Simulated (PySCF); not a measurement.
# HO radical: fields and orbitals

Aim: take HO radical and see where an electron leaves and enters, analyse its density (charges, bond critical points, surface potential) and measure its response to a uniform field.

The runs use PySCF 2.14.0; levels as typed in each script, gas phase, geometry from GFN2-xTB.

## Step 1: Where the work starts

SMILES `[OH]`, 2 atoms, charge 0, spin multiplicity 2.

Bond lengths: O1–H2 0.963 Å.

Geometry (Å):

```
O     0.10704    0.00000    0.00000
H    -0.85630    0.00000    0.00000
```

## Step 2: Removing and adding an electron (LDA (SVWN)/def2-svpd)

File input.py:

```python
import numpy as np
from pyscf import gto, scf, dft
from pyscf.scf import atom_ks, atom_hf
from scipy.linalg import block_diag

def solve(mol, dm0=None, hcore=None):
    mf = (dft.UKS if mol.spin else dft.RKS)(mol, xc='svwn')
    mf.grids.level = 3
    mf = mf.density_fit(auxbasis='def2-universal-jkfit')
    mf.conv_tol, mf.max_cycle = 1e-8, 80
    if hcore is not None:
        mf.get_hcore = lambda *args: hcore
    mf.kernel(dm0)
    if not mf.converged:
        mf = mf.newton().run(mf.mo_coeff, mf.mo_occ, max_cycle=30)
    assert mf.converged, 'SCF not converged'
    return mf

mol = gto.M(atom='''
O      0.10704     0.00000     0.00000
H     -0.85630     0.00000     0.00000
''', basis='def2-svpd', charge=0, spin=1, verbose=4)
mf = solve(mol)
out = dict(e0=mf.e_tot, dm0=mf.make_rdm1(), c=mf.mo_coeff, occ=mf.mo_occ, eps=mf.mo_energy)
for name, dq, spin in [('cation', 1, 0), ('anion', -1, 0)]:
    ion = mol.copy().set(charge=mol.charge + dq, spin=spin).build()
    mi = solve(ion)
    if spin and dq > 0 and mol.nao < 130:
        c, _, stable, _ = mi.stability(return_status=True)
        if not stable:
            mi = solve(ion, mi.make_rdm1(c, mi.mo_occ))
    print(name, 'vertical energy change / eV', (mi.e_tot - mf.e_tot) * 27.211386)
    out.update({'e_' + name: mi.e_tot, 'dm_' + name: mi.make_rdm1(), 's2_' + name: mi.spin_square()[0], 'eps_' + name: mi.mo_energy, 'occ_' + name: mi.mo_occ})
# spherically averaged free atoms, for the promolecule
atm = atom_ks.get_atm_nrks(mol, xc='svwn')
pro = block_diag(*[(atm[a[0]][2] * atm[a[0]][3]) @ atm[a[0]][2].T for a in mol._atom])
np.savez('result.npz', pro=pro, **out)
```

On the command line:

```console
$ OMP_NUM_THREADS=1 python input.py
```

## Step 3: Density, bond paths and surface potential (PBE0/aug-cc-pvdz)

File input.py:

```python
import numpy as np
from pyscf import gto, scf, dft
from pyscf.scf import atom_ks, atom_hf
from scipy.linalg import block_diag

def solve(mol, dm0=None, hcore=None):
    mf = (dft.UKS if mol.spin else dft.RKS)(mol, xc='pbe0')
    mf.grids.level = 3
    mf = mf.density_fit(auxbasis='def2-universal-jkfit')
    mf.conv_tol, mf.max_cycle = 1e-8, 80
    if hcore is not None:
        mf.get_hcore = lambda *args: hcore
    mf.kernel(dm0)
    if not mf.converged:
        mf = mf.newton().run(mf.mo_coeff, mf.mo_occ, max_cycle=30)
    assert mf.converged, 'SCF not converged'
    return mf

mol = gto.M(atom='''
O      0.10704     0.00000     0.00000
H     -0.85630     0.00000     0.00000
''', basis='aug-cc-pvdz', charge=0, spin=1, verbose=4)
mf = solve(mol)
mf.analyze()
# spherically averaged free atoms, for the promolecule
atm = atom_ks.get_atm_nrks(mol, xc='pbe0')
pro = block_diag(*[(atm[a[0]][2] * atm[a[0]][3]) @ atm[a[0]][2].T for a in mol._atom])
np.savez('result.npz', e=mf.e_tot, c=mf.mo_coeff, occ=mf.mo_occ, eps=mf.mo_energy, pro=pro, dip=mf.dip_moment(verbose=0), s2=mf.spin_square()[0])
```

## Step 5: Response to an electric field (PBE0/def2-svp)

File input.py:

```python
import numpy as np
from pyscf import gto, scf, dft
from pyscf.scf import atom_ks, atom_hf
from scipy.linalg import block_diag

def solve(mol, dm0=None, hcore=None):
    mf = (dft.UKS if mol.spin else dft.RKS)(mol, xc='pbe0')
    mf.grids.level = 3
    mf = mf.density_fit(auxbasis='def2-universal-jkfit')
    mf.conv_tol, mf.max_cycle = 1e-8, 80
    if hcore is not None:
        mf.get_hcore = lambda *args: hcore
    mf.kernel(dm0)
    if not mf.converged:
        mf = mf.newton().run(mf.mo_coeff, mf.mo_occ, max_cycle=30)
    assert mf.converged, 'SCF not converged'
    return mf

mol = gto.M(atom='''
O      0.10704     0.00000     0.00000
H     -0.85630     0.00000     0.00000
''', basis='def2-svp', charge=0, spin=1, verbose=4)
field = np.array([0.01, 0.0, 0.0])  # atomic units
mol.set_common_orig(mol.atom_charges() @ mol.atom_coords() / mol.atom_charges().sum())
mf = solve(mol)
out = dict(dm0=mf.make_rdm1(), d0=mf.dip_moment(unit='AU'), e0=mf.e_tot)
for name, sign in (('p', 1), ('m', -1)):
    h = mf.get_hcore() + sign * np.einsum('x,xij->ij', field, mol.intor('int1e_r'))
    mi = solve(mol, mf.make_rdm1(), h)
    out.update({'dm' + name: mi.make_rdm1(), 'd' + name: mi.dip_moment(unit='AU'), 'e' + name: mi.e_tot})
# spherically averaged free atoms, for the promolecule
atm = atom_ks.get_atm_nrks(mol, xc='pbe0')
pro = block_diag(*[(atm[a[0]][2] * atm[a[0]][3]) @ atm[a[0]][2].T for a in mol._atom])
np.savez('result.npz', pro=pro, **out)
```

(Steps that only read results are left out.)

Q: Predict the outcome of this session. Wanted: dipole moment; HOMO, LUMO; polarisability along the field.

**Answer**, as computed:

| quantity | value |
| --- | --- |
| dipole moment (PBE0/aug-cc-pvdz) | 1.65 D |
| HOMO, LUMO (PBE0/aug-cc-pvdz) | -9.21, -4.38 eV |
| polarisability along the field (PBE0/def2-svp) | 5.7 bohr³ |

At PBE0/aug-cc-pvdz: The highest Hirshfeld charge is on H2 (+0.16 e), the lowest on O1 (−0.16 e). A measured dipole moment of HO is 1.6498 D (Liu, Meijer, Perez-Rios, Phys. Chem. Chem. Phys. 22 (2020) 24191); the calculated 1.65 D misses it by 0.00 D. The geometry is from GFN2-xTB, and vibration is left out. The geometry was not optimised at these levels.

**Sources of the measured values.**

The best established values for the free radical concern the A ²Σ⁺–X ²Π transition. Comb-referenced laser-induced fluorescence on a cold molecular beam puts the v = 0 origin of A at 971954529.2 MHz for ¹⁶OH and at 973940524.8 MHz for ¹⁶OD, the latter with errors of 0.021 and 0.062 MHz [1]. These are origins of an effective Hamiltonian written in N². The stretch is softer in A than in X, so zero-point energy lowers the origin by roughly 280 cm⁻¹ in OH and 200 cm⁻¹ in OD relative to the difference between the potential minima.

For OD, a fit to earlier term values gives 32528.873 cm⁻¹, counted from the lowest X level [2]. This is about 42 cm⁻¹ above the beam value because the zero of energy differs.

The rotational constants of A (v = 0) are 508601.5809 ± 0.0053 MHz for OH and 271124.841 ± 0.013 MHz for OD [1]. For X (v = 0), a global fit from earlier work gives 555661.4693 and 296158.6891 MHz [1], while another set based on earlier data has 18.5504 and 9.8831 cm⁻¹ [2]. The two OH values differ by about 0.016 cm⁻¹, probably through the form of the Hamiltonian. The spin-orbit constant of X in OH, also from earlier data, is −139.0746 cm⁻¹ [2].

Hyperfine constants of A (v = 0) come from fits that join the beam lines to earlier splittings. For the proton, b_F is 772.077 ± 0.026 MHz and c is 161.732 ± 0.068 MHz; for the deuteron they are 118.468 ± 0.020 and 24.863 ± 0.056 MHz, with eQq₀ = 0.277 ± 0.026 MHz [1]. The ratios of H to D, near 6.5, are those expected from the nuclear moments.

The D ²Σ⁻ state was measured by vacuum-ultraviolet Fourier-transform absorption in discharges through water vapour and helium. Counted from the lowest X level, its v = 0 and v = 1 origins are 81798.3457 ± 0.0084 and 84361.745 ± 0.033 cm⁻¹ in OH, and 81904.8700 ± 0.0092 and 83813.5024 ± 0.0059 cm⁻¹ in OD [2]. The vibrational intervals are thus 2563.40 and 1908.63 cm⁻¹. In OD, B is 8.22893 ± 0.00045 cm⁻¹ for v = 0 and 8.0568 ± 0.0059 cm⁻¹ for v = 1 [2].

Matrix values are less direct. The OH stretch lies at 3548.5 cm⁻¹ in irradiated, carbon-doped solid argon at 10 K [4]. A harmonic frequency for the free radical should be roughly 190 cm⁻¹ higher, mostly through anharmonicity, with some 20 cm⁻¹ due to the matrix. In solid neon at 7 K, OH from photolysed trace water shows sharp lines at 308 and 283 nm [3], which match the 0–0 and 1–0 bands of A–X.

The most doubtful value for structural comparison is B = 15.201 ± 0.014 cm⁻¹ for D (v = 0) in OH, a locally perturbed level fitted with higher-order terms [2]. It is about two per cent below what mass scaling from OD gives.

Sources

[1] "Precision spectra of $A\, ^2\Sigma^+,v'=0 \leftarrow X\, ^2\Pi_{3/2},v''=0,J''=3/2$ transitions in $^{16}$OH and $^{16}$OD" (2018, arXiv:1805.10194)
[2] "High-resolution one-photon absorption spectroscopy of the $D\,{}^2\Sigma^- \leftarrow X\,{}^2\Pi$ system of radical OH and OD" (2017, arXiv:1709.02509)
[3] "Can neutral and ionized PAHs be carriers of the UV extinction bump and the diffuse interstellar bands?" (2011, arXiv:1108.2972)
[4] "Laboratory experiments on the low temperature formation of carbonaceous grains in the ISM" (2017, arXiv:1710.08445)

Liu, Meijer, Perez-Rios, Phys. Chem. Chem. Phys. 22 (2020) 24191 reports, for the gas of HO: dipole moment 1.6498 D.

Cost: 3 timed runs behind this (inputs of 2 atoms) needed 3.9 to 6.6 s of wall time each, on one thread of Intel Xeon Platinum 8259CL (Skylake/Cascade Lake). The hosts were shared with other jobs, which can slow a run.
